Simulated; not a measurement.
TiAl3 in space group I4/mmm (No. 139; Ti on 2a, Al on 2b, Al on 4d), plane-wave PAW PBE, all energies at zero smearing, with the estimated change up to a 700 eV cutoff added, with one set of potentials and settings (totals compare only within such a set). Cell of 4 atoms (1 Ti, 3 Al): -4113.765 eV.

| element | reference phase | E (eV/atom) |
|---|---|---|
| Ti | P6/mmm, 3 atoms in the cell | -2499.6739 |
| Al | Fm-3m, 1 atoms in the cell | -537.5049 |

Formation energy per atom, worked out: (-4113.765 − 1×(-2499.6739) − 3×(-537.5049))/4 = -0.394 eV/atom (-38 kJ per mol of atoms), at 0 K, without zero-point energy or fitted corrections.

Measured, for comparison: ΔH_f (eV/atom) -0.38 [room temperature; 298 K; as given in Amanda Wang, Ryan Kingsbury, Matthew McDermott et al., Scientific Reports (2021), doi:10.1038/s41598-021-94550-5] against -0.39. The calculation is for a static lattice.

The PBE relaxation kept the symmetry of its start. No spin polarisation was allowed. The references are the lowest solids computed at this level, not always the standard phases.

Potentials: the later of the program's two PAW sets.
